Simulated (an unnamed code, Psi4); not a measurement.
System: cyclobutane, C$_{4}$H$_{8}$, charge 0, multiplicity 1. SMILES: C1CCC1
Coordinates optimised at B3LYP-D3(BJ)/def2-TZVP (unnamed code):
```xyz
12

C     -0.0021     1.0817     0.1209
C      0.0007    -1.0808     0.1288
C     -1.0806    -0.0019    -0.1307
C      1.0820     0.0010    -0.1189
H      0.0003     1.9568    -0.5289
H     -0.0082     1.4196     1.1583
H      0.0054    -1.9605    -0.5146
H     -0.0045    -1.4112     1.1686
H     -1.9615    -0.0007     0.5111
H     -1.4091    -0.0061    -1.1712
H      1.9558     0.0045     0.5324
H      1.4217    -0.0023    -1.1558
```
Charge 0, spin multiplicity 1.

Wanted: enthalpy of formation at 298 K, in kcal/mol. Set-up: dispersion terms only where a functional's name holds one; 6-31G* and kin with 6d, 5d where marked; no spin-orbit coupling; open shells spin-unrestricted; non-relativistic. First-principles rows: single points at B3LYP-D3(BJ) geometries (unnamed code), with unscaled harmonic terms from B3LYP/6-31G* at its own minima, enthalpies of formation by atomisation with measured atoms.

```tsv
species	coefficient	E at wB97X-D/6-31G* (Psi4), Eh	E at wB97X-V/def2-TZVPD (unnamed code), Eh	H(298 K) - E, kcal/mol
C1CCC1	+1	-157.16572	-157.22390	73.07
C atom	-4	-37.83024	-37.84665	-
H atom	-8	-0.50061	-0.50049	-
```

The atoms take no thermal term, since their enthalpies of formation at 0 K are used: the result is the sum of coefficient times E, plus the molecule's thermal term, plus number times (enthalpy of formation minus H(298) - H(0)) over the atoms. Measured values of the atoms (G2/97 table in ASE), kcal/mol:

```csv
atom,number,enthalpy of formation of the gas at 0 K,H(298) - H(0) of the element's standard state
C,4,169.98,0.25
H,8,51.63,1.01
```

Measured values: G2/97 table in ASE (Curtiss et al.); they hold spin-orbit and core effects, anharmonicity.  Value to compare with, the measured value: 6.8 kcal/mol. 1 Eh = 627.5095 kcal/mol.

Compute it at each level from the table, and compare with the measured value.


- wB97X-D/6-31G*: the sum of coefficient times E is -1.83988 Eh, or -1154.54 kcal/mol; the thermal terms add 73.07; the atoms' measured terms add 1083.88. Result: 2.4 kcal/mol. Its error against the measured value is -4.4 kcal/mol.
- wB97X-V/def2-TZVPD: the sum of coefficient times E is -1.83338 Eh, or -1150.46 kcal/mol; the thermal terms add 73.07; the atoms' measured terms add 1083.88. Result: 6.5 kcal/mol. Its error against the measured value is -0.3 kcal/mol.
